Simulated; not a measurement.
# BH₄+ (triplet): correlated methods under varied settings

Aim: run BH₄+ (triplet) at one geometry under a spread of methods and options, and see what each costs and gives.

The runs use an electronic-structure code, Gaussian basis; the settings change from run to run.

22 further runs of the same task are left out: 9 that didn't finish, 13 set aside as unsound or not needed.

## 1. The geometry

The geometry is a PBE0/def2-TZVP stationary point (not a proven minimum) of the parent state, kept for this charge and spin.

5 atoms, charge 1, spin multiplicity 3.

Atoms are counted from 1 here; the program's logs count them from 0.

Bond lengths: B1–H2 1.220 Å, B1–H3 1.220 Å, B1–H4 1.220 Å, B1–H5 1.220 Å. Angles: H2–B1–H3 96.8°, H2–B1–H4 96.8°, H2–B1–H5 139.9°, H3–B1–H4 139.9°, H3–B1–H5 96.8°, H4–B1–H5 96.8°.

## 2. MP2 on ROHF/def2-mTZVP

Input file in.yaml:

```yaml
crystal:
  periodic: [false, false, false]
  atoms:
    - {symbol: B, position_ang: [0.000000, 0.000000, 0.000000]}
    - {symbol: H, position_ang: [0.414685, 0.812495, 0.810653]}
    - {symbol: H, position_ang: [-0.424327, -0.807694, 0.810461]}
    - {symbol: H, position_ang: [-0.412812, 0.808646, -0.815443]}
    - {symbol: H, position_ang: [0.422454, -0.813448, -0.805671]}
basis:
  gaussian: {orbitals: def2-mTZVP}
total_charge: 1
magnetization: {spin_polarized: false, initial_magnetization: 2}
hamiltonian: {pseudopotentials: {relativity: scalar}}
correlation: {method: mp2, electrons: outside_noble_gas}
accuracy: high
```

Launch:

```console
> dft run in.yaml --threads 1 --pin off --events-out ev --progress --plain --max-ram 2393MiB
```

The log of the run:

```text
Functional definition: HF
  name "HF"
  cite "Fock, Z. Phys. 61, 126 (1930) doi:10.1007/BF01340294"
  parent pbe
  exchange = exact_x
  correlation = 0
637 factors; integrals over basis functions are off by at most 8.2e-9 eV
mean field evaluation 1: about -718.4607 eV, gradient 1.3e1 eV
mean field evaluation 2: about -718.4636 eV, gradient 1.3e1 eV
mean field evaluation 4: about -719.3966 eV, gradient 1.1e0 eV
mean field evaluation 8: about -719.4213 eV, gradient 2.7e-5 eV
mean field evaluation 16: about -719.4213 eV, gradient 7.0e-6 eV
mean field -719.42128715 eV, -26.4382446614 hartree, gradient 5.0e-8 eV, S^2 2.000000; 5 other end points of the search recorded, 0 dependent functions left out
mean field evaluation 32: about -719.5623 eV, gradient 1.3e0 eV
1 core orbitals not correlated: weight in the atoms' cores, before any rotation towards them, 1.000 or more for the frozen orbitals, at most 0.000 for the correlated occupied ones
reference -719.42128715 eV, -26.4382446614 hartree; 4, 2 occupied and 26, 28 virtual orbitals, 637 factors
second order -1.93030435 eV of doubles, -0.09995883 eV of singles
Total energy: -721.45155034 eV, -26.5128554574 hartree
Relativity: scalar
```

Wall time 0.45 s (1 thread of Intel Xeon Platinum 8259CL at 2.50GHz, shared host).

## 3. BCCD/cc-pVDZ

Edit in.yaml of step 2 so:

```diff
@@ -9,7 +9,6 @@
 basis:
-  gaussian: {orbitals: def2-mTZVP}
+  gaussian: {orbitals: cc-pVDZ}
 total_charge: 1
-magnetization: {spin_polarized: false, initial_magnetization: 2}
-hamiltonian: {pseudopotentials: {relativity: scalar}}
-correlation: {method: mp2, electrons: outside_noble_gas}
-accuracy: high
+magnetization: {spin_polarized: true, initial_magnetization: 2}
+hamiltonian: {xc: {name: PBE0}}
+correlation: {method: bccd, electrons: outside_noble_gas}
```

Launched as before.

The log of the run, shortened:

```text
Functional definition: PBE0
  name "PBE0"
  cite "Adamo & Barone, J. Chem. Phys. 110, 6158 (1999) doi:10.1063/1.478522"
  cite "Perdew, Burke & Ernzerhof, Phys. Rev. Lett. 77, 3865 (1996) doi:10.1103/PhysRevLett.77.3865"
  parent pbe
[...]
301 factors; integrals over basis functions are off by at most 8.8e-4 eV
[...]
mean field -724.12737225 eV, -26.6111900989 hartree, gradient 1.2e-6 eV, S^2 2.007756; 4 other end points of the search recorded, 0 dependent functions left out
1 core orbitals not correlated: weight in the atoms' cores, before any rotation towards them, 1.000 or more for the frozen orbitals, at most 0.000 for the correlated occupied ones
reference -719.08423562 eV, -26.4258582461 hartree; 4, 2 occupied and 29, 31 virtual orbitals, 301 factors
second order -2.46614512 eV of doubles, -0.08311612 eV of singles
cycle   1  -3.00644698 eV  change   -4.6e-1 eV  update   4.8e-2
[...]
cycle   9  -3.19381586 eV  change   -7.1e-6 eV  update   4.8e-6
Total energy: -722.27805147 eV, -26.5432288140 hartree
```

Run time: 2.5 s. Hardware: 1 thread of Intel Xeon Platinum 8259CL at 2.50GHz, shared host.

From the report: ⟨S²⟩ of the determinant 2.008 (pure triplet: 2.00); correlation -3.1938 eV; largest double amplitude 0.06.

## 4. CCSDT on UHF/cc-pVDZ

Edit in.yaml of step 3 so:

```diff
@@ -12,3 +12,4 @@
 magnetization: {spin_polarized: true, initial_magnetization: 2}
-hamiltonian: {xc: {name: PBE0}}
-correlation: {method: bccd, electrons: outside_noble_gas}
+correlation: {method: ccsdt, electrons: valence}
+accuracy: high
+output: {forces: true}
```

Launched as before.

The log of the run, shortened:

```text
Functional definition: HF
  name "HF"
  cite "Fock, Z. Phys. 61, 126 (1930) doi:10.1007/BF01340294"
  parent pbe
[...]
752 factors; integrals over basis functions are off by at most 2.8e-9 eV
[...]
mean field -719.45788206 eV, -26.4395894995 hartree, gradient 1.8e-8 eV, S^2 2.020543; 5 other end points of the search recorded, 0 dependent functions left out
1 core orbitals not correlated: weight in the atoms' cores, before any rotation towards them, 1.000 or more for the frozen orbitals, at most 0.000 for the correlated occupied ones
reference -719.45788206 eV, -26.4395894995 hartree; 4, 2 occupied and 29, 31 virtual orbitals, 752 factors
second order -2.17376979 eV of doubles, -0.00000000 eV of singles
cycle   1  -2.62124807 eV  change   -4.5e-1 eV  update   5.5e-2
[...]
cycle  20  -2.91948976 eV  change   3.5e-10 eV  update  2.6e-10
[...]
Total energy: -722.37737182 eV, -26.5468787694 hartree
Atom 0 at     0.000000     0.000000     0.000000 Å, force    -3.993616     0.004544    -0.023767 eV/Å
Atom 1 at     0.414685     0.812495     0.810653 Å, force     2.073497     1.777663     1.781891 eV/Å
Atom 2 at    -0.424327    -0.807694     0.810461 Å, force    -0.086120    -0.129774     0.130133 eV/Å
Atom 3 at    -0.412812     0.808646    -0.815443 Å, force    -0.084269     0.129968    -0.131147 eV/Å
Atom 4 at     0.422454    -0.813448    -0.805671 Å, force     2.090508    -1.782401    -1.757111 eV/Å
Dipole moment:     0.167211    -0.000190     0.000995 e Å
```

It took 23 s on 1 thread of Intel Xeon Platinum 8259CL at 2.50GHz, shared host; peak memory 0.32 GiB.

From the report: ⟨S²⟩ of the determinant 2.021 (pure triplet: 2.00); correlation -2.9195 eV; T1 0.022; largest double amplitude 0.06.

## 5. All runs side by side

Where basis and cores are those of an earlier FCI/cc-pVDZ run (-722.3785 eV), and the state is the same kind, the miss against it is given.

```csv
level,correlated,functions,energy (eV),from FCI (meV),time
MP2 on ROHF/def2-mTZVP (relativity set),outside noble gas,31,-721.4516,,0.45 s
BCCD/cc-pVDZ (on PBE0 orbitals),outside noble gas,34,-722.2781,100.4,2.5 s
CCSDT on UHF/cc-pVDZ,valence,34,-722.3774,1.1,23 s
```

## 6. Results

| quantity | value |
| --- | --- |
| runs | 3 |
| quickest | MP2 on ROHF/def2-mTZVP (relativity set), 0.45 s |
| slowest | CCSDT on UHF/cc-pVDZ, 23 s |

Total energies in different bases, with other cores or another treatment of relativity can't be set against each other. CCSDT on UHF/cc-pVDZ took 51 times as long as MP2 on ROHF/def2-mTZVP (relativity set); the jobs differ in more than the method. Among the correlated runs with a miss given, it spans +1 to +100 meV. Cores frozen from Kohn-Sham orbitals shift the total energy.
